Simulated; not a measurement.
**HCl₂ (doublet): correlated methods under varied settings at distance Cl1–H2 along a hydrogen transfer = 1.984 Å**

What do other methods and options give for HCl₂ (doublet) at this geometry, and how long do they take?

Method: the settings change from run to run; program: unnamed code, Gaussian basis.

9 further runs of the same task are left out: 1 for a mislabelled method, 8 that didn't finish.

## Step 1: The system

The geometry derives from fragments relaxed apart (PBE0/def2-TZVP) and kept rigid, so it is no stationary point. A hydrogen atom is moved between rigid fragments.

3 atoms, charge 0, spin multiplicity 2.

Atoms are counted from 1 here; the program's logs count them from 0.

Bond lengths: H2–Cl3 1.350 Å.

## Step 2: NEVPT2(15,9)/def2-mTZVP

in.yaml reads:

```yaml
crystal:
  periodic: [false, false, false]
  atoms:
    - {symbol: Cl, position_ang: [0.000000, 0.000000, -1.772667]}
    - {symbol: H, position_ang: [0.000000, 0.000000, 0.211333]}
    - {symbol: Cl, position_ang: [0.000000, 0.000000, 1.561333]}
basis:
  gaussian: {orbitals: def2-mTZVP}
magnetization: {spin_polarized: false, initial_magnetization: 1}
correlation: {method: sc_nevpt2, electrons: valence, active_space: {window: {electrons: 15, orbitals: 9}, states: [{multiplicity: 2, weights: [1, 1, 1, 1]}, {multiplicity: 4, weights: [1]}]}}
```

Launch:

```sh
$ dft run in.yaml --threads 1 --pin off --events-out ev --progress --plain --max-ram 2393MiB
```

Output, shortened:

```text
Functional definition: HF
  name "HF"
  cite "Fock, Z. Phys. 61, 126 (1930) doi:10.1007/BF01340294"
  parent pbe
[...]
643 factors; integrals over basis functions are off by at most 2.4e-7 eV
[...]
mean field -25022.05759426 eV, -919.5436560291 hartree, gradient 1.6e-6 eV, S^2 0.750000; 12 other end points of the search recorded, 0 dependent functions left out
reference -25022.05759426 eV, -919.5436560291 hartree; 18, 17 occupied and 29, 30 virtual orbitals, 643 factors
state -25022.33599133 eV, -919.5538869331 hartree
state -25022.33287626 eV, -919.5537724560 hartree
state -25022.33280655 eV, -919.5537698945 hartree
state -25019.20094704 eV, -919.4386761803 hartree
state -25022.33599133 eV, -919.5538869331 hartree; corrected -25028.57724528 eV, -919.7832487850 hartree
state -25022.33287626 eV, -919.5537724560 hartree; corrected -25028.65210460 eV, -919.7859998144 hartree
state -25022.33280655 eV, -919.5537698945 hartree; corrected -25028.65211759 eV, -919.7860002917 hartree
state -25019.20094704 eV, -919.4386761803 hartree; corrected -25025.96956497 eV, -919.6874183013 hartree
state -25014.16321518 eV, -919.2535429490 hartree
state -25014.16321518 eV, -919.2535429490 hartree; corrected -25020.35853961 eV, -919.4812169225 hartree
Total energy: -25026.44191441 eV, -919.7047768230 hartree
```

Wall time 3.3 s (1 thread of Arm Neoverse V2, shared host).

From the report: 100 determinants; active occupations (of the averaged states) 2.00, 2.00, 2.00, 1.98, 1.80, 1.80, 1.60, 1.56, 0.26.

## Step 3: NEVPT2(5,6)/cc-pVDZ

in.yaml reads:

```yaml
crystal:
  periodic: [false, false, false]
  atoms:
    - {symbol: Cl, position_ang: [0.000000, 0.000000, -1.772667]}
    - {symbol: H, position_ang: [0.000000, 0.000000, 0.211333]}
    - {symbol: Cl, position_ang: [0.000000, 0.000000, 1.561333]}
basis:
  gaussian: {orbitals: cc-pVDZ, fitting: {mean_field: def2-universal-jkfit}}
magnetization: {spin_polarized: false, initial_magnetization: 1}
correlation: {method: sc_nevpt2, electrons: all, active_space: {window: {electrons: 5, orbitals: 6}}}
output: {forces: true}
```

Launched as before.

Output, shortened:

```text
Functional definition: HF
  name "HF"
  cite "Fock, Z. Phys. 61, 126 (1930) doi:10.1007/BF01340294"
  parent pbe
[...]
274 factors; integrals over basis functions are off by at most 2.2e-1 eV
[...]
mean field -25022.06757235 eV, -919.5440227172 hartree, gradient 1.4e-7 eV, S^2 0.750000; 12 other end points of the search recorded, 0 dependent functions left out
reference -25022.06757235 eV, -919.5440227172 hartree; 18, 17 occupied and 23, 24 virtual orbitals, 274 factors
state -25023.15740840 eV, -919.5840734536 hartree
state -25023.15740840 eV, -919.5840734536 hartree; corrected -25029.67830669 eV, -919.8237120457 hartree
state -25023.05553133 eV, -919.5803295401 hartree
state -25023.05553133 eV, -919.5803295401 hartree; corrected -25029.56308122 eV, -919.8194775878 hartree
state -25023.15740840 eV, -919.5840734536 hartree; corrected -25029.67830669 eV, -919.8237120457 hartree
[...]
Total energy: -25029.67830669 eV, -919.8237120457 hartree
Atom 0 at     0.000000     0.000000    -1.772667 Å, force    -0.000000    -0.000000    -0.899057 eV/Å
Atom 1 at     0.000000     0.000000     0.211333 Å, force     0.000000     0.000000     1.984620 eV/Å
Atom 2 at     0.000000     0.000000     1.561333 Å, force    -0.000000    -0.000000    -1.085563 eV/Å
Dipole moment:     0.000000     0.000000    -0.494660 e Å
```

It took 4.7 s on 1 thread of Arm Neoverse V2, shared host.

From the report: 150 determinants; active occupations 1.98, 1.97, 1.00, 0.03, 0.01, 0.01.

## Step 4: CCSD/STO-3G

in.yaml reads:

```yaml
crystal:
  periodic: [false, false, false]
  atoms:
    - {symbol: Cl, position_ang: [0.000000, 0.000000, -1.772667]}
    - {symbol: H, position_ang: [0.000000, 0.000000, 0.211333]}
    - {symbol: Cl, position_ang: [0.000000, 0.000000, 1.561333]}
basis:
  gaussian: {orbitals: STO-3G, fitting: {mean_field: def2-universal-jkfit}}
magnetization: {spin_polarized: true, initial_magnetization: 1}
hamiltonian: {xc: {name: B3LYP}}
correlation: {method: ccsd, electrons: all}
```

Launched as before.

Output, shortened:

```text
Functional definition: B3LYP
  name "B3LYP"
  cite "Stephens, Devlin, Chabalowski & Frisch, J. Phys. Chem. 98, 11623 (1994) doi:10.1021/j100096a001"
  cite "Becke, Phys. Rev. A 38, 3098 (1988) doi:10.1103/PhysRevA.38.3098"
  cite "Lee, Yang & Parr, Phys. Rev. B 37, 785 (1988) doi:10.1103/PhysRevB.37.785"
  cite "Vosko, Wilk & Nusair, Can. J. Phys. 58, 1200 (1980) doi:10.1139/p80-159"
[...]
274 factors; integrals over basis functions are off by at most 9.1e-3 eV
[...]
mean field -24786.45334587 eV, -910.8853595992 hartree, gradient 7.6e-7 eV, S^2 0.750121; 10 other end points of the search recorded, 0 dependent functions left out
reference -24752.92112406 eV, -909.6530731765 hartree; 18, 17 occupied and 1, 2 virtual orbitals, 274 factors
second order -0.46075906 eV of doubles, -0.34331491 eV of singles
cycle   1  -0.95921443 eV  change   -1.5e-1 eV  update   5.7e-2
[...]
cycle   8  -1.10266834 eV  change    3.1e-5 eV  update   4.1e-5
Total energy: -24754.02379239 eV, -909.6935954905 hartree
```

Run time: 3 s. Hardware: 1 thread of Arm Neoverse V2, shared host.

From the report: ⟨S²⟩ of the determinant 0.750 (pure doublet: 0.75); correlation -1.1027 eV; T1 0.035; largest double amplitude 0.08. The orbitals are Kohn-Sham ones, so correlation energy and T1 don't compare with those on Hartree-Fock orbitals.

## Step 5: CCSD on ROHF/cc-pVDZ

in.yaml reads:

```yaml
crystal:
  periodic: [false, false, false]
  atoms:
    - {symbol: Cl, position_ang: [0.000000, 0.000000, -1.772667]}
    - {symbol: H, position_ang: [0.000000, 0.000000, 0.211333]}
    - {symbol: Cl, position_ang: [0.000000, 0.000000, 1.561333]}
basis:
  gaussian: {orbitals: cc-pVDZ}
magnetization: {spin_polarized: false, initial_magnetization: 1}
correlation: {method: ccsd, electrons: outside_noble_gas}
output: {forces: true}
```

Same command.

Output, shortened:

```text
Functional definition: HF
  name "HF"
  cite "Fock, Z. Phys. 61, 126 (1930) doi:10.1007/BF01340294"
  parent pbe
[...]
434 factors; integrals over basis functions are off by at most 1.6e-3 eV
[...]
mean field -25022.06864459 eV, -919.5440621213 hartree, gradient 1.0e-6 eV, S^2 0.750000; 13 other end points of the search recorded, 0 dependent functions left out
[...]
determinant -25022.06864459 eV, -919.5440621213 hartree, with singles and doubles -25030.16954337 eV, -919.8417646607 hartree
determinant -25021.91821281 eV, -919.5385338554 hartree, with singles and doubles -25030.07987249 eV, -919.8384693165 hartree
determinant -25019.05876242 eV, -919.4334509919 hartree, with singles and doubles -25027.93211904 eV, -919.7595408329 hartree
determinant -25022.06864459 eV, -919.5440621213 hartree, with singles and doubles -25030.16961034 eV, -919.8417671217 hartree
determinant -25021.91821281 eV, -919.5385338554 hartree, with singles and doubles -25030.07991842 eV, -919.8384710043 hartree
10 core orbitals not correlated: weight in the atoms' cores, before any rotation towards them, 1.000 or more for the frozen orbitals, at most 0.000 for the correlated occupied ones
reference -25022.06864459 eV, -919.5440621213 hartree; 8, 7 occupied and 23, 24 virtual orbitals, 434 factors
second order -7.17091125 eV of doubles, -0.07686889 eV of singles
cycle   1  -8.10096422 eV  change    1.5e-6 eV  update   2.2e-6
[...]
cycle   6  -8.10096360 eV  change    8.2e-9 eV  update   7.7e-8
[...]
Total energy: -25030.16960819 eV, -919.8417670426 hartree
Atom 0 at     0.000000     0.000000    -1.772667 Å, force    -0.000000    -0.000000    -0.856361 eV/Å
Atom 1 at     0.000000     0.000000     0.211333 Å, force     0.000000     0.000000     1.991551 eV/Å
Atom 2 at     0.000000     0.000000     1.561333 Å, force    -0.000000     0.000000    -1.135189 eV/Å
Dipole moment:     0.000000     0.000000    -0.500536 e Å
```

Wall time 3.9 s (1 thread of Arm Neoverse V2, shared host).

From the report: correlation -8.1010 eV; T1 0.010; largest double amplitude 0.04.

## Step 6: The runs in one table

Where basis and cores are those of an earlier UCCSDT(Q)/cc-pVDZ run (-25030.3098 eV), and the state is the same kind, the miss against it is given.

```
                                           level         correlated  functions  energy (eV)  from UCCSDT(Q) (meV)   time
NEVPT2(15,9)/def2-mTZVP (mean of several states)            valence         47  -25026.4419                        3.3 s
                             NEVPT2(5,6)/cc-pVDZ                all         41  -25029.6783                        4.7 s
                 CCSD/STO-3G (on B3LYP orbitals)                all         19  -24754.0238                          3 s
                            CCSD on ROHF/cc-pVDZ  outside noble gas         41  -25030.1696                 140.2  3.9 s
```

## Step 7: Results

| quantity | value |
| --- | --- |
| runs | 4 |
| quickest | CCSD/STO-3G (on B3LYP orbitals), 3 s |
| slowest | NEVPT2(5,6)/cc-pVDZ, 4.7 s |

**Reading.** Total energies in different bases, with other cores or another treatment of relativity can't be set against each other. The times lie within a factor of two.
